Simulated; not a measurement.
# PH3+ (doublet): trial inputs and their diagnosis at a displaced geometry (v1)

2 inputs are run for PH3+ (doublet) as typed; the log has to tell whether the result can be used and what must change.

The runs use an electronic-structure code, Gaussian basis; the settings change from run to run.

10 further runs of the same task are left out: 3 that didn't finish, 7 set aside as unsound or not needed. Runs told in other sessions of the task aren't counted.

### 1 The system

The geometry is a PBE0/def2-TZVP stationary point (not a proven minimum) with its atoms shifted at random (size 0.040 Å).

4 atoms, charge 1, spin multiplicity 2.

Atoms are counted from 1 here; the program's logs count them from 0.

Bond lengths: P1–H2 1.401 Å, P1–H3 1.406 Å, P1–H4 1.442 Å. Angles: H2–P1–H3 112.7°, H2–P1–H4 114.9°, H3–P1–H4 115.7°.

### 2 Input 1

Input file in.yaml:

```yaml
crystal:
  periodic: [false, false, false]
  atoms:
    - {symbol: P, position_ang: [0.000357, -0.000263, -0.030306]}
    - {symbol: H, position_ang: [1.353496, -0.001855, 0.332157]}
    - {symbol: H, position_ang: [-0.643001, 1.209734, 0.283047]}
    - {symbol: H, position_ang: [-0.721453, -1.199782, 0.316094]}
basis:
  gaussian: {orbitals: "6-31G*"}
total_charge: 1
magnetization: {spin_polarized: false, initial_magnetization: 1}
correlation: {method: ccsd_t, frozen_orbitals: {P: 0}}
output: {forces: true}
```

Started as:

```console
dft run in.yaml --threads 1 --pin off --events-out ev --progress --plain --max-ram 2393MiB
```

What it wrote:

```text
Functional definition: HF
  name "HF"
  cite "Fock, Z. Phys. 61, 126 (1930) doi:10.1007/BF01340294"
  parent pbe
  exchange = exact_x
  correlation = 0
Error: "frozen_orbitals" has no count for H
```

It took 0.03 s on 1 thread of Arm Neoverse V1, shared host.

**Diagnosis.** The run was refused. The frozen-orbital counts are incomplete or too large. To mend it, leave frozen_orbitals out, or give each element a count that its core has.

### 3 Input 2

Input file in.yaml:

```yaml
crystal:
  periodic: [false, false, false]
  atoms:
    - {symbol: P, position_ang: [0.000357, -0.000263, -0.030306]}
    - {symbol: H, position_ang: [1.353496, -0.001855, 0.332157]}
    - {symbol: H, position_ang: [-0.643001, 1.209734, 0.283047]}
    - {symbol: H, position_ang: [-0.721453, -1.199782, 0.316094]}
basis:
  gaussian: {orbitals: 6-31G}
total_charge: 1
magnetization: {spin_polarized: false, initial_magnetization: 1}
correlation: {method: sc_nevpt2, electrons: valence, active_space: {window: {electrons: 3, orbitals: 3}, states: [{multiplicity: 2, irrep: E1u, weights: [1]}]}}
accuracy: high
```

Same command.

What it wrote:

```text
Functional definition: HF
  name "HF"
  cite "Fock, Z. Phys. 61, 126 (1930) doi:10.1007/BF01340294"
  parent pbe
  exchange = exact_x
  correlation = 0
408 factors; integrals over basis functions are off by at most 3.7e-9 eV
mean field evaluation 1: about -9308.1626 eV, gradient 7.8e0 eV
mean field evaluation 2: about -9308.1644 eV, gradient 7.8e0 eV
mean field evaluation 4: about -9308.4523 eV, gradient 2.6e-1 eV
mean field evaluation 8: about -9308.4528 eV, gradient 3.3e-7 eV
mean field -9308.45281453 eV, -342.0793314379 hartree, gradient 2.6e-8 eV, S^2 0.750000; 0 other end points of the search recorded, 0 dependent functions left out
reference -9308.45281453 eV, -342.0793314379 hartree; 9, 8 occupied and 10, 11 virtual orbitals, 408 factors
Error: the irrep E1u is not accepted for these orbitals, which take A, or 1 to 1
```

It took 0.15 s on 1 thread of Arm Neoverse V1, shared host.

Diagnosis: The run stopped with an error. The symmetry label isn't among those of the (sub)group in which the program labels its orbitals. Fix: name an irrep that the log lists.

### 4 How the runs ended

| input | level | ended | cause | time |
| --- | --- | --- | --- | --- |
| 1 | CCSD(T) on ROHF/6-31G* | refused | the frozen-orbital counts are incomplete or too large | 0.03 s |
| 2 | NEVPT2(3,3)/6-31G | stopped by an error | the symmetry label isn't among those of the (sub)group in which the program labels its orbitals | 0.15 s |

1 refused, 1 stopped by an error.
